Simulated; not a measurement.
# CH6Si (singlet): wB97M-V, B2PLYP, RKS PBE0 over a scan of the distance C1–H5 along a hydrogen transfer, cc-pVDZ, part 3 of 3

Gaussian basis; cc-pVDZ, all electrons in the functionals, frozen cores in the correlation of double hybrids and RPA.

## (23) RKS PBE0, 1.281 Å

The input, in.yaml:

```yaml
crystal:
  periodic: [false, false, false]
  atoms:
    - {symbol: C, position_ang: [-2.119059, 0.038195, -0.000001]}
    - {symbol: H, position_ang: [-2.482264, 1.065495, -0.000001]}
    - {symbol: H, position_ang: [-2.482265, -0.475456, 0.889668]}
    - {symbol: H, position_ang: [-2.482264, -0.475456, -0.889669]}
    - {symbol: H, position_ang: [-0.838059, 0.038195, 0.000000]}
    - {symbol: Si, position_ang: [1.081941, 0.038195, 0.000000]}
    - {symbol: H, position_ang: [1.694121, -0.836090, 1.090013]}
    - {symbol: H, position_ang: [1.694122, -0.836089, -1.090012]}
basis:
  gaussian: {orbitals: cc-pVDZ}
hamiltonian: {xc: {name: PBE0}}
```

Launch:

```sh
> dft run in.yaml --threads 1 --pin off --events-out ev --progress --plain --max-ram 2393MiB
```

Output (excerpt; [...] marks lines left out):

```text
Functional definition: PBE0
  name "PBE0"
  cite "Adamo & Barone, J. Chem. Phys. 110, 6158 (1999) doi:10.1063/1.478522"
  cite "Perdew, Burke & Ernzerhof, Phys. Rev. Lett. 77, 3865 (1996) doi:10.1103/PhysRevLett.77.3865"
  parent pbe
[...]
574 factors; integrals over basis functions are off by at most 1.3e-3 eV
[...]
mean field -9004.67906478 eV, -330.9158520399 hartree, gradient 3.0e-5 eV, S^2 0.000000; 0 other end points of the search recorded, 0 dependent functions left out
reference -9004.67909196 eV, -330.9158530390 hartree; 13, 13 occupied and 49, 49 virtual orbitals, 574 factors
Total energy: -9004.67909196 eV, -330.9158530390 hartree
```

Run time: 1.1 s. Hardware: 1 thread of Arm Neoverse V2, shared host.

From 1.090 Å: +0.344 eV.

## (24) RKS PBE0, 1.377 Å

The input, in.yaml:

```yaml
crystal:
  periodic: [false, false, false]
  atoms:
    - {symbol: C, position_ang: [-2.121156, 0.038195, -0.000001]}
    - {symbol: H, position_ang: [-2.484361, 1.065495, -0.000001]}
    - {symbol: H, position_ang: [-2.484362, -0.475456, 0.889668]}
    - {symbol: H, position_ang: [-2.484361, -0.475456, -0.889669]}
    - {symbol: H, position_ang: [-0.744156, 0.038195, 0.000000]}
    - {symbol: Si, position_ang: [1.079844, 0.038195, 0.000000]}
    - {symbol: H, position_ang: [1.692024, -0.836090, 1.090013]}
    - {symbol: H, position_ang: [1.692025, -0.836089, -1.090012]}
basis:
  gaussian: {orbitals: cc-pVDZ}
hamiltonian: {xc: {name: PBE0}}
```

The command is unchanged.

Output (excerpt; [...] marks lines left out):

```text
Functional definition: PBE0
  name "PBE0"
  cite "Adamo & Barone, J. Chem. Phys. 110, 6158 (1999) doi:10.1063/1.478522"
  cite "Perdew, Burke & Ernzerhof, Phys. Rev. Lett. 77, 3865 (1996) doi:10.1103/PhysRevLett.77.3865"
  parent pbe
[...]
577 factors; integrals over basis functions are off by at most 1.3e-3 eV
[...]
mean field -9004.34900323 eV, -330.9037225018 hartree, gradient 5.1e-5 eV, S^2 0.000000; 0 other end points of the search recorded, 0 dependent functions left out
reference -9004.34903038 eV, -330.9037234995 hartree; 13, 13 occupied and 49, 49 virtual orbitals, 577 factors
Total energy: -9004.34903038 eV, -330.9037234995 hartree
```

Wall time 1.1 s (1 thread of Arm Neoverse V2, shared host).

From 1.090 Å: +0.674 eV.

## (25) RKS PBE0, 1.473 Å

The input, in.yaml:

```yaml
crystal:
  periodic: [false, false, false]
  atoms:
    - {symbol: C, position_ang: [-2.123253, 0.038195, -0.000001]}
    - {symbol: H, position_ang: [-2.486458, 1.065495, -0.000001]}
    - {symbol: H, position_ang: [-2.486459, -0.475456, 0.889668]}
    - {symbol: H, position_ang: [-2.486458, -0.475456, -0.889669]}
    - {symbol: H, position_ang: [-0.650253, 0.038195, 0.000000]}
    - {symbol: Si, position_ang: [1.077747, 0.038195, 0.000000]}
    - {symbol: H, position_ang: [1.689927, -0.836090, 1.090013]}
    - {symbol: H, position_ang: [1.689928, -0.836089, -1.090012]}
basis:
  gaussian: {orbitals: cc-pVDZ}
hamiltonian: {xc: {name: PBE0}}
```

Same command.

Output (excerpt; [...] marks lines left out):

```text
Functional definition: PBE0
  name "PBE0"
  cite "Adamo & Barone, J. Chem. Phys. 110, 6158 (1999) doi:10.1063/1.478522"
  cite "Perdew, Burke & Ernzerhof, Phys. Rev. Lett. 77, 3865 (1996) doi:10.1103/PhysRevLett.77.3865"
  parent pbe
[...]
577 factors; integrals over basis functions are off by at most 1.2e-3 eV
[...]
mean field -9003.99738630 eV, -330.8908008178 hartree, gradient 6.0e-5 eV, S^2 0.000000; 0 other end points of the search recorded, 0 dependent functions left out
reference -9003.99741337 eV, -330.8908018128 hartree; 13, 13 occupied and 49, 49 virtual orbitals, 577 factors
Total energy: -9003.99741337 eV, -330.8908018128 hartree
```

Wall time 1.1 s (1 thread of Arm Neoverse V2, shared host).

From 1.090 Å: +1.026 eV.

## (26) RKS PBE0, 1.569 Å

The input, in.yaml:

```yaml
crystal:
  periodic: [false, false, false]
  atoms:
    - {symbol: C, position_ang: [-2.125350, 0.038195, -0.000001]}
    - {symbol: H, position_ang: [-2.488555, 1.065495, -0.000001]}
    - {symbol: H, position_ang: [-2.488556, -0.475456, 0.889668]}
    - {symbol: H, position_ang: [-2.488555, -0.475456, -0.889669]}
    - {symbol: H, position_ang: [-0.556350, 0.038195, 0.000000]}
    - {symbol: Si, position_ang: [1.075650, 0.038195, 0.000000]}
    - {symbol: H, position_ang: [1.687830, -0.836090, 1.090013]}
    - {symbol: H, position_ang: [1.687831, -0.836089, -1.090012]}
basis:
  gaussian: {orbitals: cc-pVDZ}
hamiltonian: {xc: {name: PBE0}}
```

The command is unchanged.

Output (excerpt; [...] marks lines left out):

```text
Functional definition: PBE0
  name "PBE0"
  cite "Adamo & Barone, J. Chem. Phys. 110, 6158 (1999) doi:10.1063/1.478522"
  cite "Perdew, Burke & Ernzerhof, Phys. Rev. Lett. 77, 3865 (1996) doi:10.1103/PhysRevLett.77.3865"
  parent pbe
[...]
575 factors; integrals over basis functions are off by at most 1.3e-3 eV
[...]
mean field -9003.64386469 eV, -330.8778091384 hartree, gradient 3.2e-5 eV, S^2 0.000000; 0 other end points of the search recorded, 0 dependent functions left out
reference -9003.64389168 eV, -330.8778101300 hartree; 13, 13 occupied and 49, 49 virtual orbitals, 575 factors
Total energy: -9003.64389168 eV, -330.8778101300 hartree
```

Wall time 1.1 s (1 thread of Arm Neoverse V2, shared host).

From 1.090 Å: +1.379 eV.

## (27) RKS PBE0, 1.665 Å

The input, in.yaml:

```yaml
crystal:
  periodic: [false, false, false]
  atoms:
    - {symbol: C, position_ang: [-2.127446, 0.038195, -0.000001]}
    - {symbol: H, position_ang: [-2.490652, 1.065495, -0.000001]}
    - {symbol: H, position_ang: [-2.490652, -0.475456, 0.889668]}
    - {symbol: H, position_ang: [-2.490652, -0.475456, -0.889669]}
    - {symbol: H, position_ang: [-0.462446, 0.038195, 0.000000]}
    - {symbol: Si, position_ang: [1.073554, 0.038195, 0.000000]}
    - {symbol: H, position_ang: [1.685734, -0.836090, 1.090013]}
    - {symbol: H, position_ang: [1.685734, -0.836089, -1.090012]}
basis:
  gaussian: {orbitals: cc-pVDZ}
hamiltonian: {xc: {name: PBE0}}
```

Launched as before.

Output (excerpt; [...] marks lines left out):

```text
Functional definition: PBE0
  name "PBE0"
  cite "Adamo & Barone, J. Chem. Phys. 110, 6158 (1999) doi:10.1063/1.478522"
  cite "Perdew, Burke & Ernzerhof, Phys. Rev. Lett. 77, 3865 (1996) doi:10.1103/PhysRevLett.77.3865"
  parent pbe
[...]
577 factors; integrals over basis functions are off by at most 1.2e-3 eV
[...]
mean field -9003.27775042 eV, -330.8643546871 hartree, gradient 1.9e-5 eV, S^2 0.000000; 0 other end points of the search recorded, 0 dependent functions left out
reference -9003.27777730 eV, -330.8643556750 hartree; 13, 13 occupied and 49, 49 virtual orbitals, 577 factors
Total energy: -9003.27777730 eV, -330.8643556750 hartree
```

Wall time 1.1 s (1 thread of Arm Neoverse V2, shared host).

From 1.090 Å: +1.745 eV.

## (28) RKS PBE0, 1.761 Å

The input, in.yaml:

```yaml
crystal:
  periodic: [false, false, false]
  atoms:
    - {symbol: C, position_ang: [-2.129543, 0.038195, -0.000001]}
    - {symbol: H, position_ang: [-2.492749, 1.065495, -0.000001]}
    - {symbol: H, position_ang: [-2.492749, -0.475456, 0.889668]}
    - {symbol: H, position_ang: [-2.492749, -0.475456, -0.889669]}
    - {symbol: H, position_ang: [-0.368543, 0.038195, 0.000000]}
    - {symbol: Si, position_ang: [1.071457, 0.038195, 0.000000]}
    - {symbol: H, position_ang: [1.683637, -0.836090, 1.090013]}
    - {symbol: H, position_ang: [1.683637, -0.836089, -1.090012]}
basis:
  gaussian: {orbitals: cc-pVDZ}
hamiltonian: {xc: {name: PBE0}}
```

The command is unchanged.

Output (excerpt; [...] marks lines left out):

```text
Functional definition: PBE0
  name "PBE0"
  cite "Adamo & Barone, J. Chem. Phys. 110, 6158 (1999) doi:10.1063/1.478522"
  cite "Perdew, Burke & Ernzerhof, Phys. Rev. Lett. 77, 3865 (1996) doi:10.1103/PhysRevLett.77.3865"
  parent pbe
[...]
574 factors; integrals over basis functions are off by at most 1.3e-3 eV
[...]
mean field -9002.85802841 eV, -330.8489301876 hartree, gradient 1.9e-5 eV, S^2 0.000000; 0 other end points of the search recorded, 0 dependent functions left out
reference -9002.85805518 eV, -330.8489311717 hartree; 13, 13 occupied and 49, 49 virtual orbitals, 574 factors
Total energy: -9002.85805518 eV, -330.8489311717 hartree
```

It took 1.1 s on 1 thread of Arm Neoverse V2, shared host.

From 1.090 Å: +2.165 eV.

## (29) The comparison

No level is safe as a reference over these points; UCCSD(T) serves as a yardstick only. It comes from earlier runs at the same points. Energies in eV, counted from 1.090 Å; blanks weren't run or aren't comparable.

```tsv
level	1.013 Å	1.090 Å	1.186 Å	1.281 Å	1.377 Å	1.473 Å	1.569 Å	1.665 Å	1.761 Å
UCCSD(T)	0.135	0.000	0.117	0.418	0.791	1.181	1.517	1.755	1.956
wB97M-V	0.126	0.000	0.124	0.419	0.799	1.208	1.596	1.865	2.093
B2PLYP	0.133	0.000	0.111	0.391	0.774	1.161	1.469	1.686	1.888
RKS PBE0	0.149	0.000	0.090	0.344	0.674	1.026	1.379	1.745	2.165
```

Largest miss and mean time a point (UCCSD(T) took 16 s a point; shared hosts):

```tsv
level	largest miss (eV)	where	time a point
wB97M-V	+0.137	1.761 Å	17 s
B2PLYP	-0.069	1.665 Å	7 s
RKS PBE0	+0.209	1.761 Å	1.1 s
```

## (30) Results

What follows sums up all 3 parts.

| quantity | value |
| --- | --- |
| span of the UCCSD(T) curve | 1.956 eV |
| largest miss, wB97M-V | +0.137 eV (1.761 Å) |
| largest miss, B2PLYP | -0.069 eV (1.665 Å) |
| largest miss, RKS PBE0 | +0.209 eV (1.761 Å) |

Of the functionals, B2PLYP keep the smallest largest miss at the points compared (at most 0.069 eV) and RKS PBE0 strays most (0.209 eV, at 1.761 Å). wB97M-V, B2PLYP clearly break the spin symmetry at some points (⟨S²⟩ up to 0.87 above the pure value), so energy there is bought with a mixed spin. Functionals and the yardstick converge differently with the basis, so part of each miss in cc-pVDZ is the basis. The yardstick itself may be off where one determinant is a poor start.
